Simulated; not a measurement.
In HSE06 in a plane-wave PAW code, CdF₂ in the fluorite structure (Fm-3m) relaxes to a = 5.418 Å. Cd has 8 nearest neighbours from 2.35 Å (cubic); F has 4 nearest neighbours from 2.35 Å (tetrahedral).

It is gapped at this level: 5.14 eV (indirect). The valence maximum lies at W and the conduction minimum at Γ. Gap from HSE06 with spin–orbit coupling: 5.14 eV (at the special points and the edges found without it).

The bulk modulus is 103 GPa. Bader charges are Cd +1.56, F -0.78 e.

Measured, for comparison: gap (eV) 7.80 [indirect W–Γ; temperature not stated; as given in Giancarlo Cappellini, Jürgen Furthmüller, Emiliano Cadelano et al., Physical Review B (2013), arXiv:1302.2571] against 5.14 (5.14 with spin–orbit coupling). The calculation is for a static lattice.

Symmetry was held in the HSE06 relaxation. The hybrid was solved on a coarse mesh, the path and, where they were found, the r²SCAN edge points; its band edges are the extreme levels among these. Scalar-relativistic: spin–orbit coupling is off unless named, which matters more the heavier the elements.

Potentials: the later of the program's two PAW sets.
